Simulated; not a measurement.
# AlNH (doublet): one geometry, many settings at scale of all distances = 1.992, part 2 of 2

Gaussian basis; the settings change from run to run. The steps go on from the part before.

**5. CCSD on UHF/def2-SVPD**

in.yaml

```yaml
crystal:
  periodic: [false, false, false]
  atoms:
    - {symbol: Al, position_ang: [0.000000, 0.000000, 0.101259]}
    - {symbol: N, position_ang: [0.000000, 0.000000, -3.350068]}
    - {symbol: H, position_ang: [0.000000, 0.000000, 3.248809]}
basis:
  gaussian: {orbitals: def2-SVPD}
magnetization: {spin_polarized: true, initial_magnetization: 1}
correlation: {method: ccsd, electrons: outside_noble_gas, diis_vectors: 2}
scf: {lower_state_search: off}
```

Command:

```console
$ dft run in.yaml --threads 1 --pin off --events-out ev --progress --plain --max-ram 2393MiB
```

Output, shortened:

```text
Functional definition: HF
  name "HF"
  cite "Fock, Z. Phys. 61, 126 (1930) doi:10.1007/BF01340294"
  parent pbe
[...]
485 factors; integrals over basis functions are off by at most 6.3e-4 eV
[...]
mean field -8071.63665818 eV, -296.6271760364 hartree, gradient 7.4e-7 eV, S^2 2.782717; 0 other end points of the search recorded, 0 dependent functions left out
6 core orbitals not correlated: weight in the atoms' cores, before any rotation towards them, 1.000 or more for the frozen orbitals, at most 0.000 for the correlated occupied ones
reference -8071.63665818 eV, -296.6271760364 hartree; 5, 4 occupied and 41, 42 virtual orbitals, 485 factors
second order -2.93152804 eV of doubles, -0.00000000 eV of singles
cycle   1  -3.54406597 eV  change   -6.1e-1 eV  update   7.1e-2
[...]
cycle  23  -3.83260879 eV  change   -1.4e-6 eV  update   1.1e-5
Total energy: -8075.46926697 eV, -296.7680218116 hartree
Checks for a lower state left out: stability, starts, cluster_reference, orbital_swaps, neighbouring_geometries, increment
```

Wall time 1.1 s (1 thread of Arm Neoverse V1, shared host).

From the report: ⟨S²⟩ of the determinant 2.783 (pure doublet: 0.75); correlation -3.8326 eV; T1 0.016; largest double amplitude 0.11. The determinant is far from a pure spin state, so its energy mixes those of several spin states (harmless only where they are near-degenerate, as at dissociation).

**6. MP2 on ROHF/def2-mTZVP**

in.yaml

```yaml
crystal:
  periodic: [false, false, false]
  atoms:
    - {symbol: Al, position_ang: [0.000000, 0.000000, 0.101259]}
    - {symbol: N, position_ang: [0.000000, 0.000000, -3.350068]}
    - {symbol: H, position_ang: [0.000000, 0.000000, 3.248809]}
basis:
  gaussian: {orbitals: def2-mTZVP}
magnetization: {spin_polarized: false, initial_magnetization: 1}
correlation: {method: mp2, electrons: all}
accuracy: high
```

Launched as before.

Output, shortened:

```text
Functional definition: HF
  name "HF"
  cite "Fock, Z. Phys. 61, 126 (1930) doi:10.1007/BF01340294"
  parent pbe
[...]
678 factors; integrals over basis functions are off by at most 7.0e-9 eV
[...]
mean field -8071.26149795 eV, -296.6133891521 hartree, gradient 2.3e-8 eV, S^2 0.750000; 18 other end points of the search recorded, 0 dependent functions left out
unrestricted determinant -8075.61038087 eV, -296.7732076516 hartree, S^2 2.7645
reference -8071.26149795 eV, -296.6133891521 hartree; 11, 10 occupied and 33, 34 virtual orbitals, 678 factors
second order -6.32049755 eV of doubles, -0.07108613 eV of singles
Total energy: -8077.65308163 eV, -296.8482755201 hartree
```

It took 2.8 s on 1 thread of Arm Neoverse V1, shared host.

**7. BCCD(T) on UHF/6-31G**

in.yaml

```yaml
crystal:
  periodic: [false, false, false]
  atoms:
    - {symbol: Al, position_ang: [0.000000, 0.000000, 0.101259]}
    - {symbol: N, position_ang: [0.000000, 0.000000, -3.350068]}
    - {symbol: H, position_ang: [0.000000, 0.000000, 3.248809]}
basis:
  gaussian: {orbitals: 6-31G}
magnetization: {spin_polarized: true, initial_magnetization: 1}
correlation: {method: bccd_t, electrons: outside_noble_gas}
scf: {lower_state_search: off}
output: {forces: true}
```

Same command.

Output, shortened:

```text
Functional definition: HF
  name "HF"
  cite "Fock, Z. Phys. 61, 126 (1930) doi:10.1007/BF01340294"
  parent pbe
[...]
302 factors; integrals over basis functions are off by at most 2.8e-4 eV
[...]
mean field -8074.62759858 eV, -296.7370910685 hartree, gradient 5.6e-6 eV, S^2 2.757922; 0 other end points of the search recorded, 0 dependent functions left out
6 core orbitals not correlated: weight in the atoms' cores, before any rotation towards them, 1.000 or more for the frozen orbitals, at most 0.000 for the correlated occupied ones
reference -8074.62759858 eV, -296.7370910685 hartree; 5, 4 occupied and 13, 14 virtual orbitals, 302 factors
second order -1.21058398 eV of doubles, -0.00000000 eV of singles
cycle   1  -1.54876367 eV  change   -3.4e-1 eV  update   6.2e-2
[...]
cycle  51  -1.75425538 eV  change   -8.8e-8 eV  update   1.6e-7
perturbative correction -0.01197338 eV, -0.0004400138 hartree
[...]
Total energy: -8076.39382734 eV, -296.8019987783 hartree
Atom 0 at     0.000000     0.000000     0.101259 Å, force    -0.000000     0.000000    -0.015314 eV/Å
Atom 1 at     0.000000     0.000000    -3.350068 Å, force     0.000000     0.000000     0.027625 eV/Å
Atom 2 at     0.000000     0.000000     3.248809 Å, force    -0.000000     0.000000    -0.012310 eV/Å
Dipole moment:    -0.000000    -0.000000    -0.005268 e Å
Checks for a lower state left out: starts, cluster_reference, orbital_swaps, neighbouring_geometries, increment
```

Run time: 1.3 s. Hardware: 1 thread of Arm Neoverse V1, shared host.

From the report: ⟨S²⟩ of the determinant 2.758 (pure doublet: 0.75); correlation -1.7662 eV; largest double amplitude 0.11. The determinant is far from a pure spin state, so its energy mixes those of several spin states (harmless only where they are near-degenerate, as at dissociation).

**8. CISD/def2-TZVP**

in.yaml

```yaml
crystal:
  periodic: [false, false, false]
  atoms:
    - {symbol: Al, position_ang: [0.000000, 0.000000, 0.101259]}
    - {symbol: N, position_ang: [0.000000, 0.000000, -3.350068]}
    - {symbol: H, position_ang: [0.000000, 0.000000, 3.248809]}
basis:
  gaussian: {orbitals: def2-TZVP}
magnetization: {spin_polarized: false, initial_magnetization: 1}
correlation: {active_space: {ras: {orbitals: [4, 1, 63], electrons: 9, max_holes: 2, max_particles: 2}, fixed_orbitals: true}}
scf: {lower_state_search: full}
output: {forces: true}
```

Same command.

Output, shortened:

```text
Functional definition: HF
  name "HF"
  cite "Fock, Z. Phys. 61, 126 (1930) doi:10.1007/BF01340294"
  parent pbe
[...]
465 factors; integrals over basis functions are off by at most 1.0e-3 eV
[...]
mean field -8071.33351122 eV, -296.6160355908 hartree, gradient 4.7e-6 eV, S^2 0.750000; 22 other end points of the search recorded, 0 dependent functions left out
reference -8071.33351122 eV, -296.6160355908 hartree; 11, 10 occupied and 63, 64 virtual orbitals, 465 factors
state -8077.03510527 eV, -296.8255653075 hartree
[...]
Total energy: -8077.03510527 eV, -296.8255653075 hartree
Atom 0 at     0.000000     0.000000     0.101259 Å, force     0.000000    -0.000000     1.225888 eV/Å
Atom 1 at     0.000000     0.000000    -3.350068 Å, force    -0.000000    -0.000000     0.352541 eV/Å
Atom 2 at     0.000000     0.000000     3.248809 Å, force    -0.000000     0.000000    -1.578429 eV/Å
Dipole moment:     0.000000    -0.000000    -0.621139 e Å
```

It took 25 s on 1 thread of Arm Neoverse V1, shared host; peak memory 0.8 GiB.

From the report: 46,030 determinants.

**9. CCSDT on UHF/6-31G***

in.yaml

```yaml
crystal:
  periodic: [false, false, false]
  atoms:
    - {symbol: Al, position_ang: [0.000000, 0.000000, 0.101259]}
    - {symbol: N, position_ang: [0.000000, 0.000000, -3.350068]}
    - {symbol: H, position_ang: [0.000000, 0.000000, 3.248809]}
basis:
  gaussian: {orbitals: "6-31G*"}
magnetization: {spin_polarized: true, initial_magnetization: 1}
correlation: {method: ccsdt, electrons: outside_noble_gas, diis_vectors: 4}
```

Same command.

Output, shortened:

```text
Functional definition: HF
  name "HF"
  cite "Fock, Z. Phys. 61, 126 (1930) doi:10.1007/BF01340294"
  parent pbe
[...]
565 factors; integrals over basis functions are off by at most 1.3e-7 eV
[...]
mean field -8074.71962536 eV, -296.7404729903 hartree, gradient 3.5e-6 eV, S^2 2.766942; 29 other end points of the search recorded, 0 dependent functions left out
determinant -8074.71962536 eV, -296.7404729903 hartree, with singles and doubles -8078.33100888 eV, -296.8731888868 hartree
determinant -8074.38699942 eV, -296.7282492128 hartree, with singles and doubles -8078.11255411 eV, -296.8651608222 hartree
determinant -8073.27421547 eV, -296.6873551569 hartree, with singles and doubles -8077.57566617 eV, -296.8454305543 hartree
determinant -8073.22724498 eV, -296.6856290231 hartree, with singles and doubles -8077.55600465 eV, -296.8447080068 hartree
[...]
determinant -8072.16014711 eV, -296.6464138995 hartree, with singles and doubles -8077.77765027 eV, -296.8528533332 hartree
determinant -8071.08153074 eV, -296.6067754792 hartree, with singles and doubles -8076.23028978 eV, -296.7959888837 hartree
determinant -8074.71962536 eV, -296.7404729903 hartree, with singles and doubles -8078.33122300 eV, -296.8731967558 hartree
determinant -8074.38699942 eV, -296.7282492128 hartree, with singles and doubles -8078.12523731 eV, -296.8656269212 hartree
6 core orbitals not correlated: weight in the atoms' cores, before any rotation towards them, 1.000 or more for the frozen orbitals, at most 0.000 for the correlated occupied ones
reference -8074.71962536 eV, -296.7404729903 hartree; 5, 4 occupied and 25, 26 virtual orbitals, 565 factors
second order -2.76899895 eV of doubles, -0.00000000 eV of singles
cycle   1  -3.35618625 eV  change   -5.9e-1 eV  update   6.7e-2
[...]
cycle  22  -3.66215594 eV  change   -2.6e-7 eV  update   4.8e-7
Total energy: -8078.38178130 eV, -296.8750547389 hartree
```

It took 41 s on 1 thread of Arm Neoverse V1, shared host.

From the report: ⟨S²⟩ of the determinant 2.767 (pure doublet: 0.75); correlation -3.6622 eV; T1 0.014; largest double amplitude 0.11. The determinant is far from a pure spin state, so its energy mixes those of several spin states (harmless only where they are near-degenerate, as at dissociation).

**10. The runs in one table**

| level | correlated | functions | energy (eV) | time |
| --- | --- | --- | --- | --- |
| CISD/cc-pVDZ | outside noble gas | 37 | -8075.7877 | 1.6 s |
| MRCISD+Q(3,4)/cc-pVDZ | outside noble gas | 37 | -8076.9291 | 6.5 s |
| MRCISD+Q(relaxed)(9,6)/cc-pVDZ (excited root 1 of an average, relativity set) | outside noble gas | 37 | -8089.6243 | 4.8 s |
| CCSD on UHF/def2-SVPD | outside noble gas | 52 | -8075.4693 | 1.1 s |
| MP2 on ROHF/def2-mTZVP | all | 44 | -8077.6531 | 2.8 s |
| BCCD(T) on UHF/6-31G | outside noble gas | 24 | -8076.3938 | 1.3 s |
| CISD/def2-TZVP | outside noble gas | 74 | -8077.0351 | 25 s |
| CCSDT on UHF/6-31G* | outside noble gas | 36 | -8078.3818 | 41 s |

**11. What came out**

What follows sums up all 2 parts.

| quantity | value |
| --- | --- |
| runs | 8 |
| quickest | CCSD on UHF/def2-SVPD, 1.1 s |
| slowest | CCSDT on UHF/6-31G*, 41 s |

In words: Total energies in different bases, with other cores or another treatment of relativity can't be set against each other. CCSDT on UHF/6-31G* took 38 times as long as CCSD on UHF/def2-SVPD; the jobs differ in more than the method.
